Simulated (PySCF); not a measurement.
# AlNH4 (AlH2(NH2)): levels of theory compared

Wanted: a comparison of 6 runs (PBE/STO-6G, PBE0/STO-6G, r2SCAN/STO-6G, BCCD(T)/STO-6G, CCSDTQ/STO-6G, CISD/STO-6G) of AlNH4 (AlH2(NH2)). The job is set up through a Python script.

The calculation is run with PySCF 2.14.0.

## 1. The molecule

AlNH4: 6 atoms, total charge 0, spin state singlet. As SMILES, `[H][Al]([H])[NH2]`. The Al1–H2 distance was set to 2.774 Å, away from the relaxed value. At this shape the atoms don't form one bonded unit as the SMILES string has it.

Bond lengths: Al1–N4 1.775 Å, Al1–H3 1.542 Å, N4–H5 1.014 Å, N4–H6 1.014 Å. Angles: Al1–N4–H5 127.0°, Al1–N4–H6 126.7°, H3–Al1–N4 121.7°, H5–N4–H6 106.3°.

## 2. The energy at PBE/STO-6G (run 1)

The input, input.py:

```python
from pyscf import gto, dft

system = gto.M(
    atom='''
Al      -0.820750       0.674331      -0.024815
H        1.951140       0.754090       0.040220
H       -1.549510       2.033101      -0.049475
N       -1.709730      -0.862459      -0.035595
H       -2.035800      -1.373379      -0.848675
H       -1.995200      -1.402939       0.773815
''',
    spin=0,
    basis='sto-6g',
    verbose=3,
    max_memory=1860,
)

myscf = dft.RKS(system)
myscf.xc = 'pbe'
myscf.conv_tol = 1e-10
myscf.grids.level = 5
myscf.kernel()
if not myscf.converged:
    myscf = myscf.newton().run(myscf.mo_coeff, myscf.mo_occ)

energy = myscf.e_tot
print('E(%s) = %.9f' % ('PBE', energy))
```

Run with:

```console
$ OMP_NUM_THREADS=1 python input.py
```

Output:

```text
converged SCF energy = -298.035258871234
E(PBE) = -298.035258871
```

It took 4.8 s on 1 thread of Arm Neoverse V1, shared host; peak memory 0.19 GiB.

## 3. The energy at PBE0/STO-6G (run 2)

The input, calc.py:

```python
from pyscf import gto, dft

mol = gto.M(
    atom=[
    ('Al', (-0.820750, 0.674331, -0.024815)),
    ('H', (1.951140, 0.754090, 0.040220)),
    ('H', (-1.549510, 2.033101, -0.049475)),
    ('N', (-1.709730, -0.862459, -0.035595)),
    ('H', (-2.035800, -1.373379, -0.848675)),
    ('H', (-1.995200, -1.402939, 0.773815)),
],
    spin=0,
    max_memory=1860,
    verbose=4,
    basis='sto-6g',
)

ks = dft.RKS(mol, xc='pbe0')
ks.grids.level = 5
ks.conv_tol = 1e-10
ks.kernel()
if not ks.converged:
    ks = ks.newton().run(ks.mo_coeff, ks.mo_occ)

etot = ks.e_tot
print('E(%s) = %.9f' % ('PBE0', etot))
```

Run with:

```console
$ OMP_NUM_THREADS=1 python calc.py
```

Output:

```text
PySCF version 2.14.0

[INPUT] num. atoms = 6
[INPUT] num. electrons = 24
[INPUT] charge = 0
[INPUT] spin (= nelec alpha-beta = 2S) = 0
[INPUT] symmetry False subgroup None
[INPUT] Mole.unit = angstrom
[INPUT] Symbol           X                Y                Z      unit          X                Y                Z       unit  Magmom
[INPUT]  1 Al    -0.820750000000   0.674331000000  -0.024815000000 AA   -1.550992716737   1.274300907304  -0.046893553781 Bohr   0.0
[INPUT]  2 H      1.951140000000   0.754090000000   0.040220000000 AA    3.687120230684   1.425023573273   0.076004784730 Bohr   0.0
[INPUT]  3 H     -1.549510000000   2.033101000000  -0.049475000000 AA   -2.928149527275   3.842004073579  -0.093494200013 Bohr   0.0
[INPUT]  4 N     -1.709730000000  -0.862459000000  -0.035595000000 AA   -3.230921446953  -1.629811303666  -0.067264801404 Bohr   0.0
[INPUT]  5 H     -2.035800000000  -1.373379000000  -0.848675000000 AA   -3.847104444390  -2.595310175229  -1.603763318765 Bohr   0.0
[INPUT]  6 H     -1.995200000000  -1.402939000000   0.773815000000 AA   -3.770381563732  -2.651170479471   1.462298421080 Bohr   0.0

nuclear repulsion = 50.0334124272776
number of shells = 12
number of NR pGTOs = 108
number of NR cGTOs = 18
basis = sto-6g
ecp = {}

******** <class 'pyscf.dft.rks.RKS'> ********
method = RKS
initial guess = minao
damping factor = 0
level_shift factor = 0
DIIS = <class 'pyscf.scf.diis.CDIIS'>
diis_start_cycle = 1
diis_space = 8
diis_damp = 0
SCF conv_tol = 1e-10
SCF conv_tol_grad = None
SCF max_cycles = 50
direct_scf = True
direct_scf_tol = 1e-13
XC library pyscf.dft.libxc version 7.0.0
    S. Lehtola, C. Steigemann, M. J.T. Oliveira, and M. A.L. Marques.,  SoftwareX 7, 1–5 (2018)
XC functionals = pbe0
radial grids:
    Treutler-Ahlrichs [JCP 102, 346 (1995); DOI:10.1063/1.469408] (M4) radial grids

becke partition: Becke, JCP 88, 2547 (1988); DOI:10.1063/1.454033
pruning grids: <function nwchem_prune>
grids dens level: 5
symmetrized grids: False
atomic radii adjust function: <function treutler_atomic_radii_adjust>
small_rho_cutoff = 0
Set gradient conv threshold to 1e-05
Initial guess from minao.
tot grids = 179328
init E= -297.892679786212
  HOMO = -0.203010952085492  LUMO = -0.045492194525649  gap/eV = 4.28630
cycle= 1 E= -297.898387611572  delta_E= -0.00571  |g|= 0.561  |ddm|=  2.8
  HOMO = 0.00556559470450113  LUMO = 0.0473010314552127  gap/eV = 1.13568
cycle= 2 E= -297.602684600463  delta_E= 0.296  |g|= 0.649  |ddm|= 3.06
  HOMO = -0.0692302257289025  LUMO = 0.0925739189233538  gap/eV = 4.40292
cycle= 3 E= -297.975000815902  delta_E= -0.372  |g|= 0.285  |ddm|= 2.88
  HOMO = -0.0494210554885041  LUMO = 0.0852451410420899  gap/eV = 3.66445
cycle= 4 E= -298.061790087838  delta_E= -0.0868  |g|= 0.0229  |ddm|= 0.977
  HOMO = -0.0691014076458765  LUMO = 0.0802685343282741  gap/eV = 4.06456
cycle= 5 E= -298.061708650635  delta_E= 8.14e-05  |g|= 0.0245  |ddm|= 0.0694
  HOMO = -0.0695000883315831  LUMO = 0.0811769487174919  gap/eV = 4.10013
cycle= 6 E= -298.061891910565  delta_E= -0.000183  |g|= 0.018  |ddm|= 0.0178
  HOMO = -0.068940403401039  LUMO = 0.0813889392786801  gap/eV = 4.09067
cycle= 7 E= -298.061956362213  delta_E= -6.45e-05  |g|= 0.0156  |ddm|= 0.00739
  HOMO = -0.0676776920234115  LUMO = 0.0815697053617928  gap/eV = 4.06123
cycle= 8 E= -298.062099117316  delta_E= -0.000143  |g|= 0.00699  |ddm|= 0.0234
  HOMO = -0.06694129816695  LUMO = 0.0817866260351005  gap/eV = 4.04709
cycle= 9 E= -298.062136174392  delta_E= -3.71e-05  |g|= 0.000162  |ddm|= 0.0192
  HOMO = -0.0669618860454815  LUMO = 0.081791404888876  gap/eV = 4.04778
cycle= 10 E= -298.062136190274  delta_E= -1.59e-08  |g|= 0.000104  |ddm|= 0.000428
  HOMO = -0.0669497447379847  LUMO = 0.081793235146415  gap/eV = 4.04750
cycle= 11 E= -298.062136198392  delta_E= -8.12e-09  |g|= 2.99e-06  |ddm|= 0.000294
  HOMO = -0.0669499536257254  LUMO = 0.0817933650977539  gap/eV = 4.04751
cycle= 12 E= -298.062136198398  delta_E= -6.59e-12  |g|= 2.21e-07  |ddm|= 9.22e-06
  HOMO = -0.0669498935250403  LUMO = 0.0817933879589559  gap/eV = 4.04751
Extra cycle  E= -298.062136198398  delta_E= 2.27e-13  |g|= 4.74e-07  |ddm|= 1.74e-06
converged SCF energy = -298.062136198398
E(PBE0) = -298.062136198
```

It took 4.2 s on 1 thread of Arm Neoverse V1, shared host; peak memory 0.19 GiB.

Runs 3 to 5 aren't shown in full; the table further down has their settings and results.

## 4. A single-point energy at CISD/STO-6G (run 6)

The input, input.py:

```python
from pyscf import gto, scf, ci

system = gto.M(
    atom='''
Al    -0.820750     0.674331    -0.024815
H      1.951140     0.754090     0.040220
H     -1.549510     2.033101    -0.049475
N     -1.709730    -0.862459    -0.035595
H     -2.035800    -1.373379    -0.848675
H     -1.995200    -1.402939     0.773815
''',
    verbose=3,
    basis='sto-6g',
    max_memory=1860,
)

myscf = scf.RHF(system)
myscf.conv_tol = 1e-10
myscf.kernel()
if not myscf.converged:
    myscf = myscf.newton().run(myscf.mo_coeff, myscf.mo_occ)

cisd = ci.CISD(myscf, frozen=6)
cisd.kernel()
e_tot = cisd.e_tot
print(f'total energy: {e_tot:.8f} hartree')
```

Run with:

```console
$ OMP_NUM_THREADS=1 python input.py
```

Output:

```text
converged SCF energy = -297.336631685324
E(RCISD) = -297.4875428719622  E_corr = -0.15091118663848
total energy: -297.48754287 hartree
```

It took 0.93 s on 1 thread of Arm Neoverse V1, shared host; peak memory 0.099 GiB.

## 5. All runs side by side

```csv
run,level,integration grid,frozen core orbitals,energy (Eh),dipole moment (D) of the reference,HOMO energy (eV),LUMO energy (eV),wall time
1,PBE/STO-6G,5,–,-298.035259,2.83,-0.83,1.54,4.8 s
2,PBE0/STO-6G,5,–,-298.062136,2.73,-1.82,2.23,4.2 s
3,r2SCAN/STO-6G,5,–,-298.201924,2.92,-1.06,1.54,6 s
4,BCCD(T)/STO-6G,–,6,-297.508914,–,–,–,1.3 s
5,CCSDTQ/STO-6G,–,6,-297.509699,3.09,-3.84,5.35,32 s
6,CISD/STO-6G,–,6,-297.487543,3.09,-3.84,5.35,0.93 s
```

## 6. Outcome

| quantity | value |
| --- | --- |
| run 6: total energy | -297.48754 Eh |
| run 6: dipole moment (Hartree–Fock density) | 3.09 D |
| run 6: HOMO energy (Hartree–Fock orbitals) | -3.84 eV |
| run 6: LUMO energy (Hartree–Fock orbitals) | 5.35 eV |
| run 6: HOMO–LUMO gap (Hartree–Fock orbitals) | 9.19 eV |
| run 6: correlation energy (6 core orbitals frozen) | -150.9 mEh |

**Reading.** Among the runs that give it from their own density at one geometry, the dipole moment runs from 2.73 D (PBE0/STO-6G) to 2.92 D (r2SCAN/STO-6G). Totals of different functionals can't be ranked against each other. In run 5 the T1 diagnostic is large, so a single reference may not serve. In runs 1, 2, 3, 4, 5, 6 the basis is minimal, so dipoles, gaps and forces are rough. All runs together took 49 s, the longest 32 s.
